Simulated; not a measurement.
# Si2F (quartet): PBE, BLYP, r2SCAN, B97M-V, PBE0, B3LYP over vertical spin and charge gaps, def2-QZVPP

How well do these functionals follow the top wave-function level for Si2F (quartet) over vertical spin and charge gaps?

The runs use an electronic-structure code, Gaussian basis; def2-QZVPP, all electrons in the functionals.

Plan: PBE, BLYP, r2SCAN, B97M-V, PBE0, B3LYP, at charge 0, quartet; charge 0, doublet; charge 0, sextet; charge 1, triplet; charge 1, quintet.

## (1) What is computed

The geometry is a PBE0/def2-TZVP stationary point (not a proven minimum).

3 atoms, charge 0, spin multiplicity 4.

Atoms are counted from 1 here; the program's logs count them from 0.

Bond lengths: F1–Si2 1.608 Å, Si2–Si3 2.332 Å. Angles: F1–Si2–Si3 112.2°.

No dispersion term is added; B97M-V holds VV10 nonlocal correlation. B3LYP takes the VWN-RPA correlation.

The geometry shown and the zero of energy belong to the point charge 0, quartet. The yardstick, UCCSD(T), and other wave-function levels (R restricted, U unrestricted, valence and pair active spaces) come from earlier runs.

## (2) PBE, charge 0, quartet

The input, in.yaml:

```yaml
crystal:
  periodic: [false, false, false]
  atoms:
    - {symbol: F, position_ang: [0.000000, -0.606197, 1.621189]}
    - {symbol: Si, position_ang: [0.000000, 0.594494, 0.550881]}
    - {symbol: Si, position_ang: [0.000000, -0.184433, -1.647532]}
basis:
  gaussian: {orbitals: "def2-QZVPP.json"}
magnetization: {spin_polarized: true, initial_magnetization: 3}
hamiltonian: {xc: {name: PBE}}
output: {orbitals: {seedname: orbitals}}
```

The run is started by

```bash
$ dft run in.yaml --threads 1 --pin off --events-out ev --progress --plain --max-ram 2393MiB
```

What it wrote (excerpt; [...] marks lines left out):

```text
Functional definition: PBE
  name "PBE"
  cite "Perdew, Burke & Ernzerhof, Phys. Rev. Lett. 77, 3865 (1996) doi:10.1103/PhysRevLett.77.3865"
  parent pbe
[...]
893 factors; their error is unknown
[...]
mean field -18461.96271514 eV, -678.4646158136 hartree, gradient 1.7e-5 eV, S^2 3.752889; 3 other end points of the search recorded, 0 dependent functions left out
reference -18461.96275607 eV, -678.4646173177 hartree; 20, 17 occupied and 177, 180 virtual orbitals, 893 factors
Total energy: -18461.96275607 eV, -678.4646173177 hartree
```

Run time: 12 s. Hardware: 1 thread of Arm Neoverse V1, shared host; peak memory 0.39 GiB.

From the report: ⟨S²⟩ of the determinant 3.753 (pure quartet: 3.75).

## (3) PBE, charge 0, doublet

in.yaml, as its differences from that of step 2:

```diff
@@ -8,3 +8,3 @@
   gaussian: {orbitals: "def2-QZVPP.json"}
-magnetization: {spin_polarized: true, initial_magnetization: 3}
+magnetization: {spin_polarized: true, initial_magnetization: 1}
 hamiltonian: {xc: {name: PBE}}
```

Launched as before.

What it wrote (excerpt; [...] marks lines left out):

```text
Functional definition: PBE
  name "PBE"
  cite "Perdew, Burke & Ernzerhof, Phys. Rev. Lett. 77, 3865 (1996) doi:10.1103/PhysRevLett.77.3865"
  parent pbe
[...]
893 factors; their error is unknown
[...]
mean field -18461.90832376 eV, -678.4626169673 hartree, gradient 7.9e-6 eV, S^2 1.464353; 15 other end points of the search recorded, 0 dependent functions left out
reference -18461.90836249 eV, -678.4626183905 hartree; 19, 18 occupied and 178, 179 virtual orbitals, 893 factors
Total energy: -18461.90836249 eV, -678.4626183905 hartree
```

Run time: 76 s. Hardware: 1 thread of Arm Neoverse V1, shared host; peak memory 0.5 GiB.

From the report: ⟨S²⟩ of the determinant 1.464 (pure doublet: 0.75). The determinant of PBE (⟨S²⟩ 1.46) is far from a pure spin state, so its energy mixes those of several spin states; that is harmless only where they are near-degenerate.

From charge 0, quartet: +1.3 kcal/mol.

## (4) PBE, charge 0, sextet

in.yaml, as its differences from that of step 3:

```diff
@@ -8,3 +8,3 @@
   gaussian: {orbitals: "def2-QZVPP.json"}
-magnetization: {spin_polarized: true, initial_magnetization: 1}
+magnetization: {spin_polarized: true, initial_magnetization: 5}
 hamiltonian: {xc: {name: PBE}}
```

Same command.

What it wrote (excerpt; [...] marks lines left out):

```text
Functional definition: PBE
  name "PBE"
  cite "Perdew, Burke & Ernzerhof, Phys. Rev. Lett. 77, 3865 (1996) doi:10.1103/PhysRevLett.77.3865"
  parent pbe
[...]
893 factors; their error is unknown
[...]
mean field -18458.11857465 eV, -678.3233462564 hartree, gradient 3.0e-5 eV, S^2 8.752031; 0 other end points of the search recorded, 0 dependent functions left out
reference -18458.11861740 eV, -678.3233478272 hartree; 21, 16 occupied and 176, 181 virtual orbitals, 893 factors
Total energy: -18458.11861740 eV, -678.3233478272 hartree
```

Run time: 5.5 s. Hardware: 1 thread of Arm Neoverse V1, shared host.

From the report: ⟨S²⟩ of the determinant 8.752 (pure sextet: 8.75).

From charge 0, quartet: +88.6 kcal/mol.

## (5) PBE, charge 1, triplet

in.yaml, as its differences from that of step 4:

```diff
@@ -8,3 +8,4 @@
   gaussian: {orbitals: "def2-QZVPP.json"}
-magnetization: {spin_polarized: true, initial_magnetization: 5}
+total_charge: 1
+magnetization: {spin_polarized: true, initial_magnetization: 2}
 hamiltonian: {xc: {name: PBE}}
```

Launched as before.

What it wrote (excerpt; [...] marks lines left out):

```text
Functional definition: PBE
  name "PBE"
  cite "Perdew, Burke & Ernzerhof, Phys. Rev. Lett. 77, 3865 (1996) doi:10.1103/PhysRevLett.77.3865"
  parent pbe
[...]
893 factors; their error is unknown
[...]
mean field -18454.13384044 eV, -678.1769099750 hartree, gradient 5.8e-5 eV, S^2 2.014560; 6 other end points of the search recorded, 0 dependent functions left out
reference -18454.13388389 eV, -678.1769115718 hartree; 19, 17 occupied and 178, 180 virtual orbitals, 893 factors
Total energy: -18454.13388389 eV, -678.1769115718 hartree
```

Wall time 22 s (1 thread of Arm Neoverse V1, shared host); peak memory 0.43 GiB.

From the report: ⟨S²⟩ of the determinant 2.015 (pure triplet: 2.00).

From charge 0, quartet: +180.5 kcal/mol.

## (6) PBE, charge 1, quintet

in.yaml, as its differences from that of step 5:

```diff
@@ -9,3 +9,3 @@
 total_charge: 1
-magnetization: {spin_polarized: true, initial_magnetization: 2}
+magnetization: {spin_polarized: true, initial_magnetization: 4}
 hamiltonian: {xc: {name: PBE}}
```

Same command.

What it wrote (excerpt; [...] marks lines left out):

```text
Functional definition: PBE
  name "PBE"
  cite "Perdew, Burke & Ernzerhof, Phys. Rev. Lett. 77, 3865 (1996) doi:10.1103/PhysRevLett.77.3865"
  parent pbe
[...]
893 factors; their error is unknown
[...]
mean field -18451.53567528 eV, -678.0814291665 hartree, gradient 5.2e-5 eV, S^2 6.001884; 3 other end points of the search recorded, 0 dependent functions left out
reference -18451.53572305 eV, -678.0814309220 hartree; 20, 16 occupied and 177, 181 virtual orbitals, 893 factors
Total energy: -18451.53572305 eV, -678.0814309220 hartree
```

It took 13 s on 1 thread of Arm Neoverse V1, shared host; peak memory 0.39 GiB.

From the report: ⟨S²⟩ of the determinant 6.002 (pure quintet: 6.00).

From charge 0, quartet: +240.5 kcal/mol.

## (7) BLYP, charge 0, quartet

in.yaml, as its differences from that of step 6:

```diff
@@ -8,5 +8,3 @@
   gaussian: {orbitals: "def2-QZVPP.json"}
-total_charge: 1
-magnetization: {spin_polarized: true, initial_magnetization: 4}
-hamiltonian: {xc: {name: PBE}}
-output: {orbitals: {seedname: orbitals}}
+magnetization: {spin_polarized: true, initial_magnetization: 3}
+hamiltonian: {xc: {name: BLYP}}
```

Launched as before.

What it wrote (excerpt; [...] marks lines left out):

```text
Functional definition: BLYP
  name "BLYP"
  cite "Becke, Phys. Rev. A 38, 3098 (1988) doi:10.1103/PhysRevA.38.3098"
  cite "Lee, Yang & Parr, Phys. Rev. B 37, 785 (1988) doi:10.1103/PhysRevB.37.785"
[...]
893 factors; their error is unknown
[...]
mean field -18472.53172015 eV, -678.8530195838 hartree, gradient 6.0e-5 eV, S^2 3.752273; 3 other end points of the search recorded, 0 dependent functions left out
reference -18472.53199145 eV, -678.8530295541 hartree; 20, 17 occupied and 177, 180 virtual orbitals, 893 factors
Total energy: -18472.53199145 eV, -678.8530295541 hartree
```

Run time: 13 s. Hardware: 1 thread of Arm Neoverse V1, shared host; peak memory 0.38 GiB.

From the report: ⟨S²⟩ of the determinant 3.752 (pure quartet: 3.75).

## (8) BLYP, charge 0, doublet

in.yaml, as its differences from that of step 7:

```diff
@@ -8,3 +8,3 @@
   gaussian: {orbitals: "def2-QZVPP.json"}
-magnetization: {spin_polarized: true, initial_magnetization: 3}
+magnetization: {spin_polarized: true, initial_magnetization: 1}
 hamiltonian: {xc: {name: BLYP}}
```

Same command.

What it wrote (excerpt; [...] marks lines left out):

```text
Functional definition: BLYP
  name "BLYP"
  cite "Becke, Phys. Rev. A 38, 3098 (1988) doi:10.1103/PhysRevA.38.3098"
  cite "Lee, Yang & Parr, Phys. Rev. B 37, 785 (1988) doi:10.1103/PhysRevB.37.785"
[...]
893 factors; their error is unknown
[...]
mean field -18472.56285435 eV, -678.8541637446 hartree, gradient 9.2e-6 eV, S^2 1.354215; 16 other end points of the search recorded, 0 dependent functions left out
reference -18472.56312571 eV, -678.8541737169 hartree; 19, 18 occupied and 178, 179 virtual orbitals, 893 factors
Total energy: -18472.56312571 eV, -678.8541737169 hartree
```

Run time: 93 s. Hardware: 1 thread of Arm Neoverse V1, shared host; peak memory 0.5 GiB.

From the report: ⟨S²⟩ of the determinant 1.354 (pure doublet: 0.75). The determinant of BLYP (⟨S²⟩ 1.35) is far from a pure spin state, so its energy mixes those of several spin states; that is harmless only where they are near-degenerate.

From charge 0, quartet: -0.7 kcal/mol.

## (9) BLYP, charge 0, sextet

in.yaml, as its differences from that of step 8:

```diff
@@ -8,3 +8,3 @@
   gaussian: {orbitals: "def2-QZVPP.json"}
-magnetization: {spin_polarized: true, initial_magnetization: 1}
+magnetization: {spin_polarized: true, initial_magnetization: 5}
 hamiltonian: {xc: {name: BLYP}}
```

Same command.

What it wrote (excerpt; [...] marks lines left out):

```text
Functional definition: BLYP
  name "BLYP"
  cite "Becke, Phys. Rev. A 38, 3098 (1988) doi:10.1103/PhysRevA.38.3098"
  cite "Lee, Yang & Parr, Phys. Rev. B 37, 785 (1988) doi:10.1103/PhysRevB.37.785"
[...]
893 factors; their error is unknown
[...]
mean field -18468.31532080 eV, -678.6980697656 hartree, gradient 2.6e-5 eV, S^2 8.751734; 0 other end points of the search recorded, 0 dependent functions left out
reference -18468.31559056 eV, -678.6980796792 hartree; 21, 16 occupied and 176, 181 virtual orbitals, 893 factors
Total energy: -18468.31559056 eV, -678.6980796792 hartree
```

Wall time 6 s (1 thread of Arm Neoverse V1, shared host).

From the report: ⟨S²⟩ of the determinant 8.752 (pure sextet: 8.75).

From charge 0, quartet: +97.2 kcal/mol.

## (10) BLYP, charge 1, triplet

in.yaml, as its differences from that of step 9:

```diff
@@ -8,3 +8,4 @@
   gaussian: {orbitals: "def2-QZVPP.json"}
-magnetization: {spin_polarized: true, initial_magnetization: 5}
+total_charge: 1
+magnetization: {spin_polarized: true, initial_magnetization: 2}
 hamiltonian: {xc: {name: BLYP}}
```

Same command.

What it wrote (excerpt; [...] marks lines left out):

```text
Functional definition: BLYP
  name "BLYP"
  cite "Becke, Phys. Rev. A 38, 3098 (1988) doi:10.1103/PhysRevA.38.3098"
  cite "Lee, Yang & Parr, Phys. Rev. B 37, 785 (1988) doi:10.1103/PhysRevB.37.785"
[...]
893 factors; their error is unknown
[...]
mean field -18464.98143246 eV, -678.5755516289 hartree, gradient 5.2e-5 eV, S^2 2.009461; 6 other end points of the search recorded, 0 dependent functions left out
reference -18464.98171420 eV, -678.5755619828 hartree; 19, 17 occupied and 178, 180 virtual orbitals, 893 factors
Total energy: -18464.98171420 eV, -678.5755619828 hartree
```

It took 25 s on 1 thread of Arm Neoverse V1, shared host; peak memory 0.43 GiB.

From the report: ⟨S²⟩ of the determinant 2.009 (pure triplet: 2.00).

From charge 0, quartet: +174.1 kcal/mol.

## (11) BLYP, charge 1, quintet

in.yaml, as its differences from that of step 10:

```diff
@@ -9,3 +9,3 @@
 total_charge: 1
-magnetization: {spin_polarized: true, initial_magnetization: 2}
+magnetization: {spin_polarized: true, initial_magnetization: 4}
 hamiltonian: {xc: {name: BLYP}}
```

Launched as before.

What it wrote (excerpt; [...] marks lines left out):

```text
Functional definition: BLYP
  name "BLYP"
  cite "Becke, Phys. Rev. A 38, 3098 (1988) doi:10.1103/PhysRevA.38.3098"
  cite "Lee, Yang & Parr, Phys. Rev. B 37, 785 (1988) doi:10.1103/PhysRevB.37.785"
[...]
893 factors; their error is unknown
[...]
mean field -18462.04854759 eV, -678.4677700981 hartree, gradient 5.9e-5 eV, S^2 6.001454; 3 other end points of the search recorded, 0 dependent functions left out
reference -18462.04883755 eV, -678.4677807538 hartree; 20, 16 occupied and 177, 181 virtual orbitals, 893 factors
Total energy: -18462.04883755 eV, -678.4677807538 hartree
```

It took 13 s on 1 thread of Arm Neoverse V1, shared host; peak memory 0.38 GiB.

From the report: ⟨S²⟩ of the determinant 6.001 (pure quintet: 6.00).

From charge 0, quartet: +241.7 kcal/mol.

## (12) r2SCAN, charge 0, quartet

in.yaml, as its differences from that of step 11:

```diff
@@ -8,4 +8,3 @@
   gaussian: {orbitals: "def2-QZVPP.json"}
-total_charge: 1
-magnetization: {spin_polarized: true, initial_magnetization: 4}
-hamiltonian: {xc: {name: BLYP}}
+magnetization: {spin_polarized: true, initial_magnetization: 3}
+hamiltonian: {xc: {name: r2SCAN}}
```

Same command.

What it wrote (excerpt; [...] marks lines left out):

```text
Functional definition: r2SCAN
  name "r2SCAN"
  cite "Furness, Kaplan, Ning, Perdew & Sun, J. Phys. Chem. Lett. 11, 8208 (2020) doi:10.1021/acs.jpclett.0c02405"
  cite "Furness, Kaplan, Ning, Perdew & Sun, J. Phys. Chem. Lett. 11, 9248 (2020) doi:10.1021/acs.jpclett.0c03077"
  parent r2scan
[...]
893 factors; their error is unknown
[...]
mean field -18469.73184223 eV, -678.7501259681 hartree, gradient 5.3e-5 eV, S^2 3.756854; 0 other end points of the search recorded, 0 dependent functions left out
reference -18469.73185979 eV, -678.7501266136 hartree; 20, 17 occupied and 177, 180 virtual orbitals, 893 factors
Total energy: -18469.73185979 eV, -678.7501266136 hartree
```

Run time: 16 s. Hardware: 1 thread of Arm Neoverse V1, shared host; peak memory 0.41 GiB.

From the report: ⟨S²⟩ of the determinant 3.757 (pure quartet: 3.75).

## (13) r2SCAN, charge 0, doublet

in.yaml, as its differences from that of step 12:

```diff
@@ -8,3 +8,3 @@
   gaussian: {orbitals: "def2-QZVPP.json"}
-magnetization: {spin_polarized: true, initial_magnetization: 3}
+magnetization: {spin_polarized: true, initial_magnetization: 1}
 hamiltonian: {xc: {name: r2SCAN}}
```

Same command.

What it wrote (excerpt; [...] marks lines left out):

```text
Functional definition: r2SCAN
  name "r2SCAN"
  cite "Furness, Kaplan, Ning, Perdew & Sun, J. Phys. Chem. Lett. 11, 8208 (2020) doi:10.1021/acs.jpclett.0c02405"
  cite "Furness, Kaplan, Ning, Perdew & Sun, J. Phys. Chem. Lett. 11, 9248 (2020) doi:10.1021/acs.jpclett.0c03077"
  parent r2scan
[...]
893 factors; their error is unknown
[...]
mean field -18469.71141044 eV, -678.7493751135 hartree, gradient 8.2e-6 eV, S^2 1.584920; 14 other end points of the search recorded, 0 dependent functions left out
reference -18469.71142792 eV, -678.7493757558 hartree; 19, 18 occupied and 178, 179 virtual orbitals, 893 factors
Total energy: -18469.71142792 eV, -678.7493757558 hartree
```

Wall time 3.5 min (1 thread of Arm Neoverse V1, shared host); peak memory 0.56 GiB.

From the report: ⟨S²⟩ of the determinant 1.585 (pure doublet: 0.75). The determinant of r2SCAN (⟨S²⟩ 1.58) is far from a pure spin state, so its energy mixes those of several spin states; that is harmless only where they are near-degenerate.

From charge 0, quartet: +0.5 kcal/mol.

## (14) r2SCAN, charge 0, sextet

in.yaml, as its differences from that of step 13:

```diff
@@ -8,3 +8,3 @@
   gaussian: {orbitals: "def2-QZVPP.json"}
-magnetization: {spin_polarized: true, initial_magnetization: 1}
+magnetization: {spin_polarized: true, initial_magnetization: 5}
 hamiltonian: {xc: {name: r2SCAN}}
```

Launched as before.

What it wrote (excerpt; [...] marks lines left out):

```text
Functional definition: r2SCAN
  name "r2SCAN"
  cite "Furness, Kaplan, Ning, Perdew & Sun, J. Phys. Chem. Lett. 11, 8208 (2020) doi:10.1021/acs.jpclett.0c02405"
  cite "Furness, Kaplan, Ning, Perdew & Sun, J. Phys. Chem. Lett. 11, 9248 (2020) doi:10.1021/acs.jpclett.0c03077"
  parent r2scan
[...]
893 factors; their error is unknown
[...]
mean field -18466.32628733 eV, -678.6249741340 hartree, gradient 6.6e-5 eV, S^2 8.754010; 0 other end points of the search recorded, 0 dependent functions left out
reference -18466.32630552 eV, -678.6249748023 hartree; 21, 16 occupied and 176, 181 virtual orbitals, 893 factors
Total energy: -18466.32630552 eV, -678.6249748023 hartree
```

Wall time 14 s (1 thread of Arm Neoverse V1, shared host); peak memory 0.28 GiB.

From the report: ⟨S²⟩ of the determinant 8.754 (pure sextet: 8.75).

From charge 0, quartet: +78.5 kcal/mol.

## (15) r2SCAN, charge 1, triplet

in.yaml, as its differences from that of step 14:

```diff
@@ -8,3 +8,4 @@
   gaussian: {orbitals: "def2-QZVPP.json"}
-magnetization: {spin_polarized: true, initial_magnetization: 5}
+total_charge: 1
+magnetization: {spin_polarized: true, initial_magnetization: 2}
 hamiltonian: {xc: {name: r2SCAN}}
```

Launched as before.

What it wrote (excerpt; [...] marks lines left out):

```text
Functional definition: r2SCAN
  name "r2SCAN"
  cite "Furness, Kaplan, Ning, Perdew & Sun, J. Phys. Chem. Lett. 11, 8208 (2020) doi:10.1021/acs.jpclett.0c02405"
  cite "Furness, Kaplan, Ning, Perdew & Sun, J. Phys. Chem. Lett. 11, 9248 (2020) doi:10.1021/acs.jpclett.0c03077"
  parent r2scan
[...]
893 factors; their error is unknown
[...]
mean field -18461.80507262 eV, -678.4588225579 hartree, gradient 3.5e-5 eV, S^2 2.056799; 8 other end points of the search recorded, 0 dependent functions left out
reference -18461.80508967 eV, -678.4588231845 hartree; 19, 17 occupied and 178, 180 virtual orbitals, 893 factors
Total energy: -18461.80508967 eV, -678.4588231845 hartree
```

Run time: 61 s. Hardware: 1 thread of Arm Neoverse V1, shared host; peak memory 0.48 GiB.

From the report: ⟨S²⟩ of the determinant 2.057 (pure triplet: 2.00).

From charge 0, quartet: +182.8 kcal/mol.

## (16) r2SCAN, charge 1, quintet

in.yaml, as its differences from that of step 15:

```diff
@@ -9,3 +9,3 @@
 total_charge: 1
-magnetization: {spin_polarized: true, initial_magnetization: 2}
+magnetization: {spin_polarized: true, initial_magnetization: 4}
 hamiltonian: {xc: {name: r2SCAN}}
```

Launched as before.

What it wrote (excerpt; [...] marks lines left out):

```text
Functional definition: r2SCAN
  name "r2SCAN"
  cite "Furness, Kaplan, Ning, Perdew & Sun, J. Phys. Chem. Lett. 11, 8208 (2020) doi:10.1021/acs.jpclett.0c02405"
  cite "Furness, Kaplan, Ning, Perdew & Sun, J. Phys. Chem. Lett. 11, 9248 (2020) doi:10.1021/acs.jpclett.0c03077"
  parent r2scan
[...]
893 factors; their error is unknown
[...]
mean field -18459.55403680 eV, -678.3760985174 hartree, gradient 4.0e-5 eV, S^2 6.003376; 3 other end points of the search recorded, 0 dependent functions left out
reference -18459.55405516 eV, -678.3760991918 hartree; 20, 16 occupied and 177, 181 virtual orbitals, 893 factors
Total energy: -18459.55405516 eV, -678.3760991918 hartree
```

Wall time 29 s (1 thread of Arm Neoverse V1, shared host); peak memory 0.43 GiB.

From the report: ⟨S²⟩ of the determinant 6.003 (pure quintet: 6.00).

From charge 0, quartet: +234.7 kcal/mol.

## (17) B97M-V, charge 0, quartet

in.yaml, as its differences from that of step 16:

```diff
@@ -8,4 +8,3 @@
   gaussian: {orbitals: "def2-QZVPP.json"}
-total_charge: 1
-magnetization: {spin_polarized: true, initial_magnetization: 4}
-hamiltonian: {xc: {name: r2SCAN}}
+magnetization: {spin_polarized: true, initial_magnetization: 3}
+hamiltonian: {xc: {name: B97M-V}}
```

The command is unchanged.

What it wrote (excerpt; [...] marks lines left out):

```text
Functional definition: B97M-V
  name "B97M-V"
  cite "Mardirossian & Head-Gordon, J. Chem. Phys. 142, 074111 (2015) doi:10.1063/1.4907719"
  cite "Becke, J. Chem. Phys. 107, 8554 (1997) doi:10.1063/1.475007"
  cite "Vydrov & Van Voorhis, J. Chem. Phys. 133, 244103 (2010) doi:10.1063/1.3521275"
  # Of w^i u^j: cxij and so on, Table III.
[...]
  gx(w, u) = cx00 + cx01*u + cx02*u^2 + (cx10 + cx11*u)*w
[...]
  gos(w, u) = cos00 + cos01*u + cos03*u^3 + cos10*w + cos32*w^3*u^2
[...]
      + integral(e_c_pw_mod_opposite_spin*gos(b97_w_opposite, b97_u_opposite)) + vv10(b, c)
893 factors; their error is unknown
[...]
mean field -18467.12904678 eV, -678.6544749995 hartree, gradient 4.4e-5 eV, S^2 3.755575; 3 other end points of the search recorded, 0 dependent functions left out
reference -18467.12910577 eV, -678.6544771673 hartree; 20, 17 occupied and 177, 180 virtual orbitals, 893 factors
Total energy: -18467.12910577 eV, -678.6544771673 hartree
```

Wall time 43 s (1 thread of Arm Neoverse V1, shared host); peak memory 0.5 GiB.

From the report: ⟨S²⟩ of the determinant 3.756 (pure quartet: 3.75).

## (18) B97M-V, charge 0, doublet

in.yaml, as its differences from that of step 17:

```diff
@@ -8,3 +8,3 @@
   gaussian: {orbitals: "def2-QZVPP.json"}
-magnetization: {spin_polarized: true, initial_magnetization: 3}
+magnetization: {spin_polarized: true, initial_magnetization: 1}
 hamiltonian: {xc: {name: B97M-V}}
```

Same command.

What it wrote (excerpt; [...] marks lines left out):

```text
Functional definition: B97M-V
  name "B97M-V"
  cite "Mardirossian & Head-Gordon, J. Chem. Phys. 142, 074111 (2015) doi:10.1063/1.4907719"
  cite "Becke, J. Chem. Phys. 107, 8554 (1997) doi:10.1063/1.475007"
  cite "Vydrov & Van Voorhis, J. Chem. Phys. 133, 244103 (2010) doi:10.1063/1.3521275"
  # Of w^i u^j: cxij and so on, Table III.
[...]
  gx(w, u) = cx00 + cx01*u + cx02*u^2 + (cx10 + cx11*u)*w
[...]
  gos(w, u) = cos00 + cos01*u + cos03*u^3 + cos10*w + cos32*w^3*u^2
[...]
      + integral(e_c_pw_mod_opposite_spin*gos(b97_w_opposite, b97_u_opposite)) + vv10(b, c)
893 factors; their error is unknown
[...]
mean field -18467.12169218 eV, -678.6542047230 hartree, gradient 7.8e-6 eV, S^2 1.297357; 14 other end points of the search recorded, 0 dependent functions left out
reference -18467.12174735 eV, -678.6542067503 hartree; 19, 18 occupied and 178, 179 virtual orbitals, 893 factors
Total energy: -18467.12174735 eV, -678.6542067503 hartree
```

It took 4.3 min on 1 thread of Arm Neoverse V1, shared host; peak memory 0.64 GiB.

From the report: ⟨S²⟩ of the determinant 1.297 (pure doublet: 0.75). The determinant of B97M-V (⟨S²⟩ 1.30) is far from a pure spin state, so its energy mixes those of several spin states; that is harmless only where they are near-degenerate.

From charge 0, quartet: +0.2 kcal/mol.

[end of part 1 of 2]
